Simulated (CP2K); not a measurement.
**PBE0/def2-TZVPP run of CH3Cl (SMILES CCl)**

Aim: the energy change on altering one bond length of CH3Cl at PBE0/def2-TZVPP, from 2 runs. 

The calculation is run with CP2K 2026.2.

2 further runs of the same task are left out: 1 that didn't finish, 1 set aside as unsound or not needed.

**The experiment to reproduce.**

From NIST CCCBDB, for the gas: dipole moment 1.87 D.

The runs below are set against these values where they give the same quantity.

### 1 The system as given

CH3Cl: 5 atoms, total charge 0, spin state singlet. SMILES: `CCl`. Geometry: relaxed at PBE0-D4/def2-TZVP.

Bond lengths: C1–Cl2 1.773 Å, C1–H3 1.087 Å, C1–H4 1.088 Å, C1–H5 1.088 Å. Angles: Cl2–C1–H3 108.7°, Cl2–C1–H4 108.7°, Cl2–C1–H5 108.6°, H3–C1–H4 110.3°, H3–C1–H5 110.3°, H4–C1–H5 110.3°.

### 2 The energy at PBE0/def2-TZVPP

job.inp

```
&FORCE_EVAL
  METHOD QUICKSTEP
  &DFT
    BASIS_SET_FILE_NAME ./def2_tzvpp.basis
    POTENTIAL_FILE_NAME POTENTIAL
    # Quickstep
    &QS
      METHOD GAPW
      EPS_DEFAULT 1.0E-10
    &END QS
    &MGRID
      CUTOFF 280
      REL_CUTOFF 50
      NGRIDS 4
    &END MGRID
    # cluster boundary conditions
    &POISSON
      PERIODIC NONE
      POISSON_SOLVER MULTIPOLE
    &END POISSON
    # self-consistent field
    &SCF
      SCF_GUESS ATOMIC
      EPS_SCF 1.0E-07
      MAX_SCF 150
      ADDED_MOS 3
      &DIAGONALIZATION
        ALGORITHM STANDARD
      &END DIAGONALIZATION
      &MIXING
        METHOD DIRECT_P_MIXING
        ALPHA 0.4
      &END MIXING
    &END SCF
    &XC
      &XC_FUNCTIONAL
        &HYB_GGA_XC_PBEH
        &END HYB_GGA_XC_PBEH
      &END XC_FUNCTIONAL
      &HF
        FRACTION 0.25
        &SCREENING
          EPS_SCHWARZ 1.0E-10
        &END SCREENING
        &MEMORY
          MAX_MEMORY 1050
        &END MEMORY
      &END HF
    &END XC
    &PRINT
      &MOMENTS
        PERIODIC F
        REFERENCE COM
        MAX_MOMENT 1
      &END MOMENTS
      &MO ON
        ENERGIES T
        OCCUPATION_NUMBERS T
        NDIGITS 6
        &EACH
          QS_SCF 0
        &END EACH
        ADD_LAST NUMERIC
      &END MO
      &LOWDIN ON
      &END LOWDIN
      &HIRSHFELD OFF
      &END HIRSHFELD
      &MO_MOLDEN ON
        NDIGITS 8
      &END MO_MOLDEN
    &END PRINT
  &END DFT
  &SUBSYS
    &CELL
      ABC 9.3 8.7 8.6
      PERIODIC NONE
    &END CELL
    &COORD
      SCALED T
      C    0.45531183   0.48366092   0.49872093
      Cl   0.62631183   0.44908621   0.41455814
      H    0.43768817   0.40028161   0.59097674
      H    0.37368817   0.47135057   0.40902326
      H    0.45392473   0.59971839   0.54567442
    &END COORD
    &KIND C
      BASIS_SET def2-TZVPP
      POTENTIAL ALL
      LEBEDEV_GRID 194
      RADIAL_GRID 100
    &END KIND
    &KIND Cl
      BASIS_SET def2-TZVPP
      POTENTIAL ALL
      LEBEDEV_GRID 194
      RADIAL_GRID 100
    &END KIND
    &KIND H
      BASIS_SET def2-TZVPP
      POTENTIAL ALL
      LEBEDEV_GRID 194
      RADIAL_GRID 100
    &END KIND
  &END SUBSYS
&END FORCE_EVAL

&GLOBAL
  PROJECT_NAME job
  RUN_TYPE ENERGY
  PRINT_LEVEL MEDIUM
&END GLOBAL
```

Command:

```
$ OMP_NUM_THREADS=1 cp2k.psmp -i job.inp -o job.out
```

The program printed:

```text
CP2K| version string:                                       CP2K version 2026.2
[...]
 GLOBAL| Method name                                                        CP2K
[...]
 GLOBAL| Run type                                                         ENERGY
[...]
 DFT| Spin restricted Kohn-Sham (RKS) calculation                            RKS
 DFT| Multiplicity                                                             1
[...]
 DFT| Charge                                                                   0
[...]
 FUNCTIONAL| HYB_GGA_XC_PBEH:
[...]
 QS| Method:                                                                GAPW
[...]
 QS| Density cutoff [a.u.]:                                                140.0
[...]
 QS| Relative density cutoff [a.u.]:                                        25.0
[...]
                             - Atoms:                                          5
[...]
                             - Spherical basis functions:                    115
[...]
 Number of electrons:                                                         26
[...]
     1 P_Mix/Diag. 0.40E+00    7.2     0.30074495      -500.0973848395 -5.00E+02
[...]
    13 DIIS/Diag.  0.54E-07    1.3     0.00000002      -499.9362567364 -2.84E-12
  *** SCF run converged in    13 steps ***
[...]
  Overlap energy of the core charge distribution:               0.00000282259311
  Self energy of the core charge distribution:               -232.18659489236862
  Core Hamiltonian energy:                                   -271.43979101771271
  Hartree energy:                                              62.72708607974034
  Exchange-correlation energy:                                 -6.12460726725902
  Hartree-Fock Exchange energy:                                -8.44685981162959
[...]
                     Mulliken Population Analysis
 #  Atom  Element  Kind  Atomic population                           Net charge
       1     C        1          6.229434                             -0.229434
       2     Cl       2         17.160004                             -0.160004
       3     H        3          0.870233                              0.129767
       4     H        3          0.870329                              0.129671
       5     H        3          0.870000                              0.130000
 # Total charge                             26.000000                 -0.000000
[...]
  Dipole moment [Debye]
    X= -0.1721367E+01 Y=  0.3288478E+00 Z=  0.7882797E+00  Total=      1.9216219
 ENERGY| Total FORCE_EVAL ( QS ) energy [hartree]           -499.936256736446410
[...]
```

Run time: 24 s. Hardware: 1 thread of Arm Neoverse V1, shared host; peak memory 0.57 GiB.

### 3 The distorted shape

job.inp

```
&GLOBAL
 PROJECT_NAME job
 RUN_TYPE ENERGY
 PRINT_LEVEL MEDIUM
&END GLOBAL

&FORCE_EVAL
 METHOD QUICKSTEP
 &DFT
  BASIS_SET_FILE_NAME ./def2_tzvpp.basis
  POTENTIAL_FILE_NAME POTENTIAL
  CHARGE 0
  MULTIPLICITY 1
  &QS
   METHOD GAPW
   EPS_DEFAULT 1.0E-10
  &END QS
  # plane-wave cutoff in Ry
  &MGRID
   CUTOFF 280
   REL_CUTOFF 50
   NGRIDS 4
  &END MGRID
  # no periodic images
  &POISSON
   PERIODIC NONE
   POISSON_SOLVER MULTIPOLE
  &END POISSON
  &SCF
   SCF_GUESS ATOMIC
   EPS_SCF 1.0E-07
   MAX_SCF 80
   ADDED_MOS 10
   &DIAGONALIZATION
    ALGORITHM STANDARD
   &END DIAGONALIZATION
   &MIXING
    METHOD DIRECT_P_MIXING
    ALPHA 0.4
   &END MIXING
  &END SCF
  &XC
   &XC_FUNCTIONAL
    &HYB_GGA_XC_PBEH
    &END HYB_GGA_XC_PBEH
   &END XC_FUNCTIONAL
   # exact exchange
   &HF
    FRACTION 0.25
    &SCREENING
     EPS_SCHWARZ 1.0E-10
     SCREEN_ON_INITIAL_P F
    &END SCREENING
    &INTERACTION_POTENTIAL
     POTENTIAL_TYPE COULOMB
    &END INTERACTION_POTENTIAL
    &MEMORY
     MAX_MEMORY 1050
    &END MEMORY
   &END HF
  &END XC
  # extra output
  &PRINT
   &MOMENTS
    PERIODIC F
    REFERENCE COM
    MAX_MOMENT 1
   &END MOMENTS
   &MO ON
    ENERGIES T
    OCCUPATION_NUMBERS T
    NDIGITS 6
    &EACH
     QS_SCF 0
    &END EACH
    ADD_LAST NUMERIC
   &END MO
   &LOWDIN ON
   &END LOWDIN
   &HIRSHFELD OFF
   &END HIRSHFELD
  &END PRINT
 &END DFT
 # structure
 &SUBSYS
  # vacuum box
  &CELL
   ABC [angstrom] 9.3 9.1 9
   PERIODIC NONE
  &END CELL
  &COORD
   SCALED T
   C    0.45531183   0.50430852   0.47673800
   Cl   0.62631183   0.47125357   0.39631578
   H    0.42887602   0.38473544   0.60897311
   H    0.37368817   0.49253929   0.39102689
   H    0.45392473   0.61526456   0.52160467
  &END COORD
  &KIND C
   BASIS_SET def2-TZVPP
   POTENTIAL ALL
   LEBEDEV_GRID 194
   RADIAL_GRID 100
  &END KIND
  &KIND Cl
   BASIS_SET def2-TZVPP
   POTENTIAL ALL
   LEBEDEV_GRID 194
   RADIAL_GRID 100
  &END KIND
  &KIND H
   BASIS_SET def2-TZVPP
   POTENTIAL ALL
   LEBEDEV_GRID 194
   RADIAL_GRID 100
  &END KIND
 &END SUBSYS
&END FORCE_EVAL
```

Command:

```
$ OMP_NUM_THREADS=1 cp2k.psmp -i job.inp > job.out 2>&1
```

The program printed:

```text
CP2K| version string:                                       CP2K version 2026.2
[...]
 GLOBAL| Method name                                                        CP2K
[...]
 GLOBAL| Run type                                                         ENERGY
[...]
 DFT| Spin restricted Kohn-Sham (RKS) calculation                            RKS
 DFT| Multiplicity                                                             1
[...]
 DFT| Charge                                                                   0
[...]
 FUNCTIONAL| HYB_GGA_XC_PBEH:
[...]
 QS| Method:                                                                GAPW
[...]
 QS| Density cutoff [a.u.]:                                                140.0
[...]
 QS| Relative density cutoff [a.u.]:                                        25.0
[...]
                             - Atoms:                                          5
[...]
                             - Spherical basis functions:                    115
[...]
 Number of electrons:                                                         26
[...]
     1 P_Mix/Diag. 0.40E+00    7.2     0.25831172      -499.9239928748 -5.00E+02
[...]
    14 DIIS/Diag.  0.73E-07    1.4     0.00000004      -499.8594627909 -6.25E-13
  *** SCF run converged in    14 steps ***
[...]
  Overlap energy of the core charge distribution:               0.00000188527106
  Self energy of the core charge distribution:               -232.18659489236862
  Core Hamiltonian energy:                                   -271.76653110052661
  Hartree energy:                                              63.02351003422354
  Exchange-correlation energy:                                 -6.02387955001054
  Hartree-Fock Exchange energy:                                -8.40786132254654
[...]
                     Mulliken Population Analysis
 #  Atom  Element  Kind  Atomic population                           Net charge
       1     C        1          6.230781                             -0.230781
       2     Cl       2         17.122057                             -0.122057
       3     H        3          0.943178                              0.056822
       4     H        3          0.851997                              0.148003
       5     H        3          0.851987                              0.148013
 # Total charge                             26.000000                 -0.000000
[...]
  Dipole moment [Debye]
    X= -0.1419124E+01 Y=  0.5428876E+00 Z=  0.3894290E+00  Total=      1.5685324
 ENERGY| Total FORCE_EVAL ( QS ) energy [hartree]           -499.859462790926671
[...]
```

Wall time 26 s (1 thread of Arm Neoverse V1, shared host); peak memory 0.6 GiB.

### 4 Results

At PBE0/def2-TZVPP:

| quantity | value |
| --- | --- |
| first shape: total energy | -499.93626 Eh |
| first shape: dipole moment | 1.92 D |
| first shape: HOMO energy | -8.41 eV |
| first shape: LUMO energy | 0.86 eV |
| first shape: HOMO–LUMO gap | 9.27 eV |
| distorted shape: total energy | -499.85946 Eh |
| distorted shape: dipole moment | 1.57 D |
| distorted shape: HOMO energy | -8.14 eV |
| distorted shape: LUMO energy | -0.77 eV |
| distorted shape: HOMO–LUMO gap | 7.37 eV |
| energy change with the C1–H3 bond stretched from 1.087 to 1.631 Å | 2.090 eV |

In words: With the C1–H3 bond stretched from 1.087 to 1.631 Å the energy rises by 2.09 eV (202 kJ/mol). Experiment gives 1.87 D for the dipole moment (NIST CCCBDB), so the computed value is 0.05 D (2.8 %) too high.
